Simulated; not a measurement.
Question: BaS (rock salt, Fm-3m) is relaxed with DFT-HSE06 with PAW potentials. What lattice parameters of the conventional cell result?

Answer: a = 6.408 Å.

Question: Is it a metal or does it have a gap at this level?

Answer: A gap of 3.13 eV, indirect.

Measured, for comparison: gap (eV) 3.88 [optical gap; below room temperature; 113 K; as given in M J Lucero, T M Henderson, G E Scuseria, Journal of Physics Condensed Matter (2012), arXiv:1111.4515] against 3.13 (no spin–orbit coupling); a (Å) 6.389 [room temperature; as given in M J Lucero, T M Henderson, G E Scuseria, Journal of Physics Condensed Matter (2012), arXiv:1111.4515] against 6.408. The calculation is for a static lattice.

The HSE06 relaxation kept the symmetry of its start. The hybrid was solved on a coarse mesh, the path and, where they were found, the r²SCAN edge points; its band edges are the extreme levels among these. Scalar-relativistic: spin–orbit coupling is off unless named, which matters more the heavier the elements.

Potentials: the later of the program's two PAW sets.
